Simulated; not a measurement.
# SF+ (triplet): one geometry, many settings at distance F1–S2 = 1.362 Å

Aim: run SF+ (triplet) at one geometry under a spread of methods and options, and see what each costs and gives.

Computed with an electronic-structure code, Gaussian basis. Level: the settings change from run to run.

23 further runs of the same task are left out: 7 for a known fault of the program, 11 that didn't finish, 5 set aside as unsound or not needed. Runs told in other sessions of the task aren't counted.

### 1 What is computed

The geometry derives from a PBE0/def2-TZVP stationary point (not a proven minimum). One bond is set to the value named and the two fragments are kept rigid.

2 atoms, charge 1, spin multiplicity 3.

Atoms are counted from 1 here; the program's logs count them from 0.

Bond lengths: F1–S2 1.362 Å.

### 2 MRCISD+Q(relaxed)(4,3)/6-31G

File in.yaml:

```yaml
crystal:
  periodic: [false, false, false]
  atoms:
    - {symbol: F, position_ang: [0.000000, 0.000000, 0.000000]}
    - {symbol: S, position_ang: [0.000000, 0.000000, 1.362000]}
basis:
  gaussian: {orbitals: 6-31G}
total_charge: 1
magnetization: {spin_polarized: false, initial_magnetization: 2}
correlation: {method: fic_mrcisd_q_relaxed, electrons: valence, active_space: {window: {electrons: 4, orbitals: 3}}}
scf: {lower_state_search: full}
```

On the command line:

```
dft run in.yaml --threads 1 --pin off --events-out ev --progress --plain --max-ram 2393MiB
```

Log, cut to the lines that bear on the results:

```text
Functional definition: HF
  name "HF"
  cite "Fock, Z. Phys. 61, 126 (1930) doi:10.1007/BF01340294"
  parent pbe
[...]
218 factors; integrals over basis functions are off by at most 1.8e-4 eV
[...]
mean field -13507.22513101 eV, -496.3813680386 hartree, gradient 1.8e-6 eV, S^2 2.000000; 6 other end points of the search recorded, 0 dependent functions left out
reference -13507.22513101 eV, -496.3813680386 hartree; 13, 11 occupied and 9, 11 virtual orbitals, 218 factors
state -13507.22513101 eV, -496.3813680386 hartree
contracted CI cycle   1: correlation 0.00000000 eV, 0.0000000000 hartree, residual 2.14e1 eV
contracted CI cycle   2: correlation -3.92340526 eV, -0.1441824841 hartree, residual 3.32e0 eV
contracted CI cycle   3: correlation -4.10249636 eV, -0.1507639603 hartree, residual 1.25e0 eV
contracted CI cycle   4: correlation -4.12583569 eV, -0.1516216650 hartree, residual 3.34e-1 eV
contracted CI cycle   5: correlation -4.12826622 eV, -0.1517109853 hartree, residual 1.07e-1 eV
contracted CI cycle   6: correlation -4.12845557 eV, -0.1517179438 hartree, residual 3.42e-2 eV
contracted CI cycle   7: correlation -4.12847273 eV, -0.1517185746 hartree, residual 8.30e-3 eV
contracted CI cycle   8: correlation -4.12847398 eV, -0.1517186205 hartree, residual 2.72e-3 eV
contracted CI cycle   9: correlation -4.12847409 eV, -0.1517186245 hartree, residual 7.07e-4 eV
state -13507.22513101 eV, -496.3813680386 hartree; corrected -13511.56784456 eV, -496.5409598178 hartree
WARN: 1 active orbitals are nearly empty or full. The corrections depend on them more than the energy does, and are more stable in an active space without them
Total energy: -13511.56784456 eV, -496.5409598178 hartree
```

Run time: 0.66 s. Hardware: 1 thread of Arm Neoverse V1, shared host.

From the report: 2 determinants; active occupations 2.00, 1.00, 1.00. The report marks this result as in doubt.

### 3 BCCD(T) on ROHF/cc-pVDZ

File in.yaml:

```yaml
crystal:
  periodic: [false, false, false]
  atoms:
    - {symbol: F, position_ang: [0.000000, 0.000000, 0.000000]}
    - {symbol: S, position_ang: [0.000000, 0.000000, 1.362000]}
basis:
  gaussian: {orbitals: cc-pVDZ}
total_charge: 1
magnetization: {spin_polarized: false, initial_magnetization: 2}
correlation: {method: bccd_t, electrons: all}
```

Same command.

Log, cut to the lines that bear on the results:

```text
Functional definition: HF
  name "HF"
  cite "Fock, Z. Phys. 61, 126 (1930) doi:10.1007/BF01340294"
  parent pbe
[...]
321 factors; integrals over basis functions are off by at most 7.6e-4 eV
[...]
mean field -13511.09127052 eV, -496.5234460452 hartree, gradient 2.1e-6 eV, S^2 2.000000; 0 other end points of the search recorded, 0 dependent functions left out
[...]
reference -13511.09127052 eV, -496.5234460452 hartree; 13, 11 occupied and 19, 21 virtual orbitals, 321 factors
second order -7.71202026 eV of doubles, -0.10616048 eV of singles
cycle   1  -7.95553154 eV  change   -1.3e-1 eV  update   7.4e-2
[...]
cycle   9  -8.19598499 eV  change   -1.3e-5 eV  update   8.4e-6
perturbative correction -0.19106745 eV, -0.0070215992 hartree
Total energy: -13519.47832297 eV, -496.8316645374 hartree
```

Wall time 1.4 s (1 thread of Arm Neoverse V1, shared host).

From the report: correlation -8.3871 eV; largest double amplitude 0.05.

### 4 CASSCF(10,7)/6-31G

in.yaml, as its differences from that of step 3:

```diff
@@ -6,5 +6,5 @@
 basis:
-  gaussian: {orbitals: cc-pVDZ}
+  gaussian: {orbitals: 6-31G}
 total_charge: 1
 magnetization: {spin_polarized: false, initial_magnetization: 2}
-correlation: {method: bccd_t, electrons: all}
+correlation: {active_space: {window: {electrons: 10, orbitals: 7}}}
```

The command is unchanged.

Log:

```text
Functional definition: HF
  name "HF"
  cite "Fock, Z. Phys. 61, 126 (1930) doi:10.1007/BF01340294"
  parent pbe
  exchange = exact_x
  correlation = 0
218 factors; integrals over basis functions are off by at most 1.8e-4 eV
mean field evaluation 1: about -13503.7465 eV, gradient 4.3e1 eV
mean field evaluation 2: about -13503.9416 eV, gradient 4.3e1 eV
mean field evaluation 4: about -13507.1552 eV, gradient 3.7e0 eV
mean field evaluation 8: about -13507.2249 eV, gradient 2.2e-1 eV
mean field -13507.22513101 eV, -496.3813680386 hartree, gradient 1.8e-6 eV, S^2 2.000000; 0 other end points of the search recorded, 0 dependent functions left out
reference -13507.22513101 eV, -496.3813680386 hartree; 13, 11 occupied and 9, 11 virtual orbitals, 218 factors
state -13508.43175391 eV, -496.4257106121 hartree
Total energy: -13508.43175391 eV, -496.4257106121 hartree
```

Run time: 0.3 s. Hardware: 1 thread of Arm Neoverse V1, shared host.

From the report: 441 determinants; active occupations 2.00, 1.99, 1.99, 1.97, 1.01, 1.01, 0.03.

### 5 HF (ROHF)/def2-SVP

File in.yaml:

```yaml
crystal:
  periodic: [false, false, false]
  atoms:
    - {symbol: F, position_ang: [0.000000, 0.000000, 0.000000]}
    - {symbol: S, position_ang: [0.000000, 0.000000, 1.362000]}
basis:
  gaussian: {orbitals: def2-SVP}
total_charge: 1
magnetization: {spin_polarized: false, initial_magnetization: 2}
hamiltonian: {xc: hf}
accuracy: high
output: {forces: true, orbitals: {seedname: orbitals}}
```

Launched as before.

Log:

```text
Functional definition: HF
  name "HF"
  cite "Fock, Z. Phys. 61, 126 (1930) doi:10.1007/BF01340294"
  parent pbe
  exchange = exact_x
  correlation = 0
526 factors; integrals over basis functions are off by at most 3.3e-9 eV
mean field evaluation 1: about -13502.0207 eV, gradient 4.4e1 eV
mean field evaluation 2: about -13502.1227 eV, gradient 4.4e1 eV
mean field evaluation 4: about -13505.4000 eV, gradient 3.4e0 eV
mean field evaluation 8: about -13505.4489 eV, gradient 2.0e-1 eV
mean field evaluation 16: about -13505.4490 eV, gradient 3.8e-8 eV
mean field -13505.44900732 eV, -496.3160966970 hartree, gradient 3.8e-8 eV, S^2 2.000000; 0 other end points of the search recorded, 0 dependent functions left out
the calculation of the forces begins
reference -13505.44900732 eV, -496.3160966970 hartree; 13, 11 occupied and 19, 21 virtual orbitals, 526 factors
Total energy: -13505.44900732 eV, -496.3160966970 hartree
Atom 0 at     0.000000     0.000000     0.000000 Å, force    -0.000000     0.000000   -11.722066 eV/Å
Atom 1 at     0.000000     0.000000     1.362000 Å, force     0.000000    -0.000000    11.722066 eV/Å
Dipole moment:    -0.000000    -0.000000     0.418737 e Å
```

It took 0.3 s on 1 thread of Arm Neoverse V1, shared host.

### 6 NEVPT2(4,3)/6-31G

File in.yaml:

```yaml
crystal:
  periodic: [false, false, false]
  atoms:
    - {symbol: F, position_ang: [0.000000, 0.000000, 0.000000]}
    - {symbol: S, position_ang: [0.000000, 0.000000, 1.362000]}
basis:
  gaussian: {orbitals: 6-31G}
total_charge: 1
magnetization: {spin_polarized: false, initial_magnetization: 2}
correlation: {method: sc_nevpt2, electrons: outside_noble_gas, active_space: {window: {electrons: 4, orbitals: 3}}}
```

The command is unchanged.

Log:

```text
Functional definition: HF
  name "HF"
  cite "Fock, Z. Phys. 61, 126 (1930) doi:10.1007/BF01340294"
  parent pbe
  exchange = exact_x
  correlation = 0
218 factors; integrals over basis functions are off by at most 1.8e-4 eV
mean field evaluation 1: about -13503.7465 eV, gradient 4.3e1 eV
mean field evaluation 2: about -13503.9416 eV, gradient 4.3e1 eV
mean field evaluation 4: about -13507.1552 eV, gradient 3.7e0 eV
mean field evaluation 8: about -13507.2249 eV, gradient 2.2e-1 eV
mean field evaluation 16: about -13507.2251 eV, gradient 1.8e-6 eV
mean field -13507.22513101 eV, -496.3813680386 hartree, gradient 1.8e-6 eV, S^2 2.000000; 0 other end points of the search recorded, 0 dependent functions left out
reference -13507.22513101 eV, -496.3813680386 hartree; 13, 11 occupied and 9, 11 virtual orbitals, 218 factors
state -13507.22513101 eV, -496.3813680386 hartree
state -13507.22513101 eV, -496.3813680386 hartree; corrected -13511.47569095 eV, -496.5375732352 hartree
WARN: 1 active orbitals are nearly empty or full. The corrections depend on them more than the energy does, and are more stable in an active space without them
Total energy: -13511.47569095 eV, -496.5375732352 hartree
```

Run time: 0.27 s. Hardware: 1 thread of Arm Neoverse V1, shared host.

From the report: 2 determinants; active occupations 2.00, 1.00, 1.00. The report marks this result as in doubt.

### 7 CISDT/6-31G

in.yaml, as its differences from that of step 6:

```diff
@@ -9,2 +9,3 @@
 magnetization: {spin_polarized: false, initial_magnetization: 2}
-correlation: {method: sc_nevpt2, electrons: outside_noble_gas, active_space: {window: {electrons: 4, orbitals: 3}}}
+correlation: {active_space: {ras: {orbitals: [5, 2, 9], electrons: 12, max_holes: 3, max_particles: 3}, fixed_orbitals: true}}
+output: {forces: true}
```

Launched as before.

Log, cut to the lines that bear on the results:

```text
Functional definition: HF
  name "HF"
  cite "Fock, Z. Phys. 61, 126 (1930) doi:10.1007/BF01340294"
  parent pbe
[...]
218 factors; integrals over basis functions are off by at most 1.8e-4 eV
[...]
mean field -13507.22513101 eV, -496.3813680386 hartree, gradient 1.8e-6 eV, S^2 2.000000; 0 other end points of the search recorded, 0 dependent functions left out
reference -13507.22513101 eV, -496.3813680386 hartree; 13, 11 occupied and 9, 11 virtual orbitals, 218 factors
state -13511.46325142 eV, -496.5371160909 hartree
[...]
Total energy: -13511.46325142 eV, -496.5371160909 hartree
Atom 0 at     0.000000     0.000000     0.000000 Å, force     0.000000     0.000000   -23.586311 eV/Å
Atom 1 at     0.000000     0.000000     1.362000 Å, force    -0.000000    -0.000000    23.586311 eV/Å
Dipole moment:    -0.000000     0.000000     0.457376 e Å
```

Run time: 5.5 s. Hardware: 1 thread of Arm Neoverse V1, shared host.

From the report: 70,144 determinants.

### 8 CASSCF(6,4)/6-31G*

File in.yaml:

```yaml
crystal:
  periodic: [false, false, false]
  atoms:
    - {symbol: F, position_ang: [0.000000, 0.000000, 0.000000]}
    - {symbol: S, position_ang: [0.000000, 0.000000, 1.362000]}
basis:
  gaussian: {orbitals: "6-31G*"}
total_charge: 1
magnetization: {spin_polarized: false, initial_magnetization: 2}
correlation: {active_space: {window: {electrons: 6, orbitals: 4}, states: [{multiplicity: 3, weights: [1, 1, 1, 0.5]}], root: 3}}
output: {forces: true}
```

The command is unchanged.

Log, cut to the lines that bear on the results:

```text
Functional definition: HF
  name "HF"
  cite "Fock, Z. Phys. 61, 126 (1930) doi:10.1007/BF01340294"
  parent pbe
[...]
519 factors; integrals over basis functions are off by at most 8.1e-8 eV
[...]
mean field -13510.82304047 eV, -496.5135887726 hartree, gradient 1.2e-6 eV, S^2 2.000000; 0 other end points of the search recorded, 0 dependent functions left out
reference -13510.82304047 eV, -496.5135887726 hartree; 13, 11 occupied and 21, 23 virtual orbitals, 519 factors
state -13510.64612560 eV, -496.5070872708 hartree
state -13502.41665751 eV, -496.2046598967 hartree
state -13502.37567232 eV, -496.2031537189 hartree
state -13499.80896732 eV, -496.1088290498 hartree
[...]
Total energy: -13499.80896732 eV, -496.1088290498 hartree
Atom 0 at     0.000000     0.000000     0.000000 Å, force     0.000000    -0.000000   -34.234840 eV/Å
Atom 1 at     0.000000     0.000000     1.362000 Å, force    -0.000000     0.000000    34.234840 eV/Å
Dipole moment:     0.000000    -0.000000    -0.535197 e Å
```

Run time: 0.84 s. Hardware: 1 thread of Arm Neoverse V1, shared host.

From the report: 16 determinants; active occupations (of the averaged states) 1.86, 1.43, 1.43, 1.29.

### 9 BCCD(T) on ROHF/6-31G

File in.yaml:

```yaml
crystal:
  periodic: [false, false, false]
  atoms:
    - {symbol: F, position_ang: [0.000000, 0.000000, 0.000000]}
    - {symbol: S, position_ang: [0.000000, 0.000000, 1.362000]}
basis:
  gaussian: {orbitals: 6-31G, fitting: {mean_field: def2-universal-jkfit}, point_charges: [{charge: -0.50, position_ang: [2.514, -0.556, 0.823]}]}
total_charge: 1
magnetization: {spin_polarized: false, initial_magnetization: 2}
correlation: {method: bccd_t, electrons: outside_noble_gas, diis_vectors: 12}
scf: {omitted_lower_state_checks: [cluster_reference]}
output: {forces: true}
```

Launched as before.

Log, cut to the lines that bear on the results:

```text
Functional definition: HF
  name "HF"
  cite "Fock, Z. Phys. 61, 126 (1930) doi:10.1007/BF01340294"
  parent pbe
[...]
205 factors; integrals over basis functions are off by at most 2.8e-3 eV
[...]
mean field -13510.07919296 eV, -496.4862528805 hartree, gradient 2.0e-6 eV, S^2 2.000000; 0 other end points of the search recorded, 0 dependent functions left out
6 core orbitals not correlated: weight in the atoms' cores, before any rotation towards them, 1.000 or more for the frozen orbitals, at most 0.000 for the correlated occupied ones
reference -13510.07919296 eV, -496.4862528805 hartree; 7, 5 occupied and 9, 11 virtual orbitals, 205 factors
second order -4.15488095 eV of doubles, -0.07188809 eV of singles
cycle   1  -4.11696064 eV  change    1.1e-1 eV  update   6.9e-2
[...]
cycle  11  -4.28346488 eV  change    6.6e-7 eV  update   1.4e-6
perturbative correction -0.09525681 eV, -0.0035006231 hartree
[...]
Total energy: -13514.45791464 eV, -496.6471679345 hartree
Atom 0 at     0.000000     0.000000     0.000000 Å, force     0.105828    -0.023405   -23.693842 eV/Å
Atom 1 at     0.000000     0.000000     1.362000 Å, force     1.033252    -0.228516    23.506958 eV/Å
Dipole moment:     0.073676    -0.016294     0.452720 e Å
Checks for a lower state left out: cluster_reference
```

Wall time 0.57 s (1 thread of Arm Neoverse V1, shared host).

From the report: correlation -4.3787 eV; largest double amplitude 0.04.

### 10 BCCD on UHF/6-31G

File in.yaml:

```yaml
crystal:
  periodic: [false, false, false]
  atoms:
    - {symbol: F, position_ang: [0.000000, 0.000000, 0.000000]}
    - {symbol: S, position_ang: [0.000000, 0.000000, 1.362000]}
basis:
  gaussian: {orbitals: 6-31G}
total_charge: 1
magnetization: {spin_polarized: true, initial_magnetization: 2}
correlation: {method: bccd, electrons: outside_noble_gas}
accuracy: high
```

Same command.

Log, cut to the lines that bear on the results:

```text
Functional definition: HF
  name "HF"
  cite "Fock, Z. Phys. 61, 126 (1930) doi:10.1007/BF01340294"
  parent pbe
[...]
405 factors; integrals over basis functions are off by at most 3.5e-9 eV
[...]
mean field -13507.34772130 eV, -496.3858731487 hartree, gradient 4.4e-8 eV, S^2 2.010744; 0 other end points of the search recorded, 0 dependent functions left out
6 core orbitals not correlated: weight in the atoms' cores, before any rotation towards them, 1.000 or more for the frozen orbitals, at most 0.000 for the correlated occupied ones
reference -13507.34772130 eV, -496.3858731487 hartree; 7, 5 occupied and 9, 11 virtual orbitals, 405 factors
second order -4.13027453 eV of doubles, -0.00000000 eV of singles
cycle   1  -4.00519364 eV  change    1.3e-1 eV  update   6.7e-2
[...]
cycle  20  -4.17566131 eV  change  -4.5e-10 eV  update  7.7e-10
Total energy: -13511.52338262 eV, -496.5393258717 hartree
```

Wall time 0.63 s (1 thread of Arm Neoverse V1, shared host).

From the report: ⟨S²⟩ of the determinant 2.011 (pure triplet: 2.00); correlation -4.1757 eV; largest double amplitude 0.04.

### 11 All runs side by side

Where basis and cores are those of an earlier FCI/6-31G run (-13511.6368 eV), and the records show the same count of frozen orbitals and kind of state, the miss against it is given; a blank cell means that this couldn't be shown. † marks a result that the program doubts.

```
                                            level         correlated  functions  energy (eV)  from FCI (meV)    time
                   MRCISD+Q(relaxed)(4,3)/6-31G †            valence         22  -13511.5678                  0.66 s
                          BCCD(T) on ROHF/cc-pVDZ                all         32  -13519.4783                   1.4 s
                               CASSCF(10,7)/6-31G                            22  -13508.4318          3205.0   0.3 s
                               HF (ROHF)/def2-SVP                            32  -13505.4490                   0.3 s
                              NEVPT2(4,3)/6-31G †  outside noble gas         22  -13511.4757           161.1  0.27 s
                                      CISDT/6-31G            valence         22  -13511.4633                   5.5 s
CASSCF(6,4)/6-31G* (excited root 3 of an average)                            34  -13499.8090                  0.84 s
    BCCD(T) on ROHF/6-31G (beside a point charge)  outside noble gas         22  -13514.4579                  0.57 s
                                BCCD on UHF/6-31G  outside noble gas         22  -13511.5234           113.4  0.63 s
```

### 12 Summary of results

| quantity | value |
| --- | --- |
| runs | 9 |
| quickest | NEVPT2(4,3)/6-31G †, 0.27 s |
| slowest | CISDT/6-31G, 5.5 s |

In words: Total energies in different bases, with other cores or another treatment of relativity can't be set against each other. CISDT/6-31G took 20 times as long as NEVPT2(4,3)/6-31G †; the jobs differ in more than the method. Among the correlated runs with a miss given, it spans +113 to +161 meV. Hartree-Fock, CASSCF and CASCI lack dynamic correlation by design.
